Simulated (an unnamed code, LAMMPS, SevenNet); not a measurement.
## How well does each level of theory give the elastic constant C11 of zinc-blende ZnTe?

Reference value: 71.1 GPa (measured, temperature not stated, not corrected to a static lattice; as tabulated in Oses et al. (2018), arXiv:1811.08464).

Q: What do BOP CdZnTe_v2.bop.table, SevenNet-0, SevenNet-l3i5, LDA, PBE, PBEsol, r²SCAN, HSE06, PBE0 give, and how far is each from the reference?

A: 
```csv
level (code),value (GPa),cell (Å³/atom),difference (%)
BOP CdZnTe_v2.bop.table (LAMMPS),78.3,27.39,+10.1
SevenNet-0,55.9,29.56,-21
SevenNet-l3i5,59.9,29.58,-15.8
LDA (unnamed code),78.1,26.93,+9.8
PBE (unnamed code),63.1,29.49,-11.3
PBEsol (unnamed code),71.3,27.90,+0.3
r²SCAN (unnamed code),71.6,28.56,+0.7
HSE06 (unnamed code),68.9,29.01,-3.1
PBE0 (unnamed code),70.0,28.92,-1.5
```

Leaving aside BOP CdZnTe_v2.bop.table (doubt noted below): The reference's temperature isn't stated, so close values are not ranked against it.

The reference isn't brought to a static lattice, while the calculations are for one, so the differences are not the levels' errors alone. A static lattice is as a rule stiffer than a warm one, by over a tenth in soft solids.  BOP CdZnTe_v2.bop.table: the potential file covers more elements than this solid holds. Each level is taken at its own relaxed cell. Cutoffs and k meshes differ between the levels. The unnamed code's density-functional and Hartree–Fock values are scalar-relativistic unless marked +SOC, with PAW data made under PBE.

Empirical potentials (BOP CdZnTe_v2.bop.table) are fitted to chosen data: where that held the value shown, agreement is built in, and what lay outside the fit can be far off. Machine-learned potentials (SevenNet-0, SevenNet-l3i5) are trained on DFT data: a solid inside that data is no test of them.

Differences are worked out from the printed values.

The unnamed code is a quantum-chemistry and plane-wave program.
